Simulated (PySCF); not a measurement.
# P2: bond curves at several levels of theory

Aim: find the lowest electronic state of P2, scan its bond at several levels of theory, and get bond length, wavenumber and dissociation energy from each curve.

The runs use PySCF 2.14.0; P def2-SVP, no relativity.

## Step 1: The job

Settings of the job:

```json
{"atoms": "P, P", "charge": "0", "basis": "P def2-SVP", "Hamiltonian": "no relativity", "basis functions": "36", "electrons treated": "30", "masses in u": "30.9738, 30.9738", "levels": "PBE0, PBE, r²SCAN, B3LYP, TPSSh, r²SCANh, ωB97X, HF, MP2, SCS-MP2, CCSD, CCSD(T)", "grid": "80 radial by 434 angular points", "occupations": "held fixed by the projection of orbital angular momentum", "dissociation limit": "P + P, each in its ground configuration", "starting distance in angstrom": "2.130", "values of 2S to try": "0, 2, 4"}
```

The run is started by

```console
$ OMP_NUM_THREADS=1 python dia.py task.json out
```

The runs that follow: First curve: PBE0; Higher solutions at PBE0; PBE (GGA); r²SCAN; B3LYP; TPSSh (hybrid meta-GGA); r²SCANh; ωB97X (range-separated hybrid); RHF; Adding correlation.

Q: Predict the outcome of this session. Wanted: for each run, Re; ωe; De.

As calculated:

Lowest PBE0 solution found, without spin–orbit coupling: ¹Σg⁺ (singlet), closed shell. State 2 has its PBE0 minimum 2.34 eV higher. State 3 has its PBE0 minimum 3.38 eV higher. The other levels ran on the lowest alone.

```
      level  Re (Å)  ωe (cm⁻¹)  De (eV)
        RHF   1.857        924     1.40
    RHF-MP2   1.929        730     4.16
RHF-SCS-MP2   1.925        743     4.12
   RHF-CCSD   1.905        808     3.69
RHF-CCSD(T)   1.919        775     4.03
        PBE   1.915        783     5.17
     r²SCAN   1.901        813     4.70
      TPSSh   1.900        813     4.71
    r²SCANh   1.893        828     4.55
      B3LYP   1.899        813     4.87
       PBE0   1.891        834     4.67
      ωB97X   1.869        885     4.78
   measured  1.8934     780.77      n/a
```

De is counted to P + P in their ground configurations.

Measured values: Huber and Herzberg, Constants of Diatomic Molecules, 1979.

Differences from the measured constants:

```
      level  Re (mÅ)  ωe (%)
        RHF      -37   +18.3
    RHF-MP2      +36    -6.6
RHF-SCS-MP2      +31    -4.8
   RHF-CCSD      +12    +3.5
RHF-CCSD(T)      +26    -0.7
        PBE      +22    +0.3
     r²SCAN       +7    +4.1
      TPSSh       +6    +4.1
    r²SCANh        0    +6.1
      B3LYP       +5    +4.1
       PBE0       -2    +6.8
      ωB97X      -24   +13.4
```

**Reading.** Judged by the measured constants: best bond length r²SCANh (0 mÅ), worst RHF (-37 mÅ); best wavenumber PBE (+0.3 %), worst RHF (+18.3 %). Hartree–Fock falls on the short and stiff side, its usual fault. In a basis this small the correlated methods are far from their limit, so the ranking is that of method and basis together. Among the levels with a De in the table, it runs from 1.40 eV (RHF) to 5.17 eV (PBE). Between 2.23 and 2.39 Å the unrestricted PBE0 solution breaks spin symmetry (⟨S²⟩ = 1.21 at the latter), the first sign of the atoms' own spins.

Correlated steps freeze 10 core orbitals.

**Sources of the measured values.**

Huber and Herzberg, Constants of Diatomic Molecules, 1979 reports, for the gas: bond length Re 1.8934 Å; harmonic wavenumber ωe 780.77 cm⁻¹.
